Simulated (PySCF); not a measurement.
For rock-salt KCl, Hartree–Fock (PySCF, GTH pseudopotentials, Gaussian basis) gives:

```
Property                  Result
------------------  ------------
lattice constant a       6.511 Å
bulk modulus            15.3 GPa
cohesive energy     2.64 eV/atom
```

Problem. What does MP2 (PySCF, GTH pseudopotentials, Gaussian basis) give for the same quantities?

Solution. 
- lattice constant a: 6.171 Å (shrinks by 5.2 %)
- bulk modulus: 21.4 GPa (grows by 40 %)
- cohesive energy: 3.51 eV/atom (rises by 0.87 eV/atom)

For comparison: lattice constant a 6.248 Å (measured, low temperature, zero-point motion not removed; as tabulated in Doll and Stoll (1997), arXiv:cond-mat/9707218); bulk modulus 19.7 GPa (measured, 4 K, zero-point motion not removed; as tabulated in Doll and Stoll (1997), arXiv:cond-mat/9707218); cohesive energy 3.37 ± 0.007 eV/atom (measured, zero-point energy (Debye estimate) added; relative to neutral atoms; as tabulated in Doll and Stoll (1997), arXiv:cond-mat/9707218).

Changes are worked out from the printed values.

Unless a cell is named, each level is at its own relaxed cell (Hartree–Fock 34.50, MP2 29.38 Å³/atom).
